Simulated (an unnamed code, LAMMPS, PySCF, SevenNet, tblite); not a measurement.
## How well does each level of theory give the cohesive energy of cubic BN?

Reference value: 6.76 eV/atom (measured, static lattice: zero-point vibration energy added; as tabulated in Mejia-Rodriguez and Trickey (2018), arXiv:1807.09216).

| level (code) | value (eV/atom) | cell (Å³/atom) |
|---|---|---|
| ExTeP BN.extep (LAMMPS) | 6.74 | 5.63 |
| GFN2-xTB (tblite) | 9.37 | 6.04 |
| SevenNet-l3i5 | 6.78 | 5.92 |
| LDA (unnamed code) | 8.05 | 5.74 |
| PBE (PySCF) | 6.92 ± 0.05 | 5.96 |
| PBE-D4 (unnamed code) | … | 5.87 |
| r²SCAN (unnamed code) | 6.81 | 5.88 |
| r²SCAN0 (unnamed code) | … | 5.78 |
| Hartree–Fock (PySCF) | … | 5.81 |
| MP2 (PySCF) | 7.29 ± 0.1 | 5.81 |
| CCSD (PySCF) | 6.80 ± 0.1 | 5.81 |
| CCSD(T) (PySCF) | … | 5.85 |

Fill in the missing entries.


- PBE-D4 (unnamed code), value (eV/atom): 7.18
- r²SCAN0 (unnamed code), value (eV/atom): 6.70
- Hartree–Fock (PySCF), value (eV/atom): 4.82 ± 0.09
- CCSD(T) (PySCF), value (eV/atom): 6.94 ± 0.1

Errors against the reference: ExTeP BN.extep -0.02 eV/atom, GFN2-xTB +2.61 eV/atom, SevenNet-l3i5 +0.02 eV/atom, LDA +1.29 eV/atom, PBE +0.16 eV/atom, PBE-D4 +0.42 eV/atom, r²SCAN +0.05 eV/atom, r²SCAN0 -0.06 eV/atom, Hartree–Fock -1.94 eV/atom, MP2 +0.53 eV/atom, CCSD +0.04 eV/atom, CCSD(T) +0.18 eV/atom.

Leaving aside GFN2-xTB (doubt noted below), SevenNet-l3i5 (doubt noted below): Once the reference is moved by up to 0.04 eV/atom (a margin picked here for doubts on the reference and the settings) and values within 0.03 eV/atom count as equal, the nearest can be ExTeP BN.extep (-0.02 eV/atom), CCSD (+0.04 eV/atom), r²SCAN (+0.05 eV/atom) or r²SCAN0 (-0.06 eV/atom). Among them Hartree–Fock (-1.94 eV/atom) misses by most. Within 0.3 eV/atom: ExTeP BN.extep, PBE, r²SCAN, r²SCAN0, CCSD, CCSD(T).

Free atoms are spin-polarised, in the lowest state found; at levels without +SOC their spin–orbit coupling is left out.  A ± on a computed value is a rough bar: the spread of its extrapolation, a floor set from checks against published values, or a statistical error. GFN2-xTB: the free atoms are run in the same model without spin. GFN2-xTB: the method was fitted mainly to molecules. GFN2-xTB: the run uses a supercell at the zone centre in place of a k mesh. SevenNet-l3i5: free atoms can lie outside what these potentials were trained on. Each level is taken at its own relaxed cell. Cutoffs and k meshes differ between the levels. The unnamed code's density-functional and Hartree–Fock values are scalar-relativistic unless marked +SOC, with PAW data made under PBE.

Empirical potentials (ExTeP BN.extep) are fitted to chosen data: where that held the value shown, agreement is built in, and what lay outside the fit can be far off. Machine-learned potentials (SevenNet-l3i5) are trained on DFT data: a solid inside that data is no test of them.

Differences are worked out from the printed values.
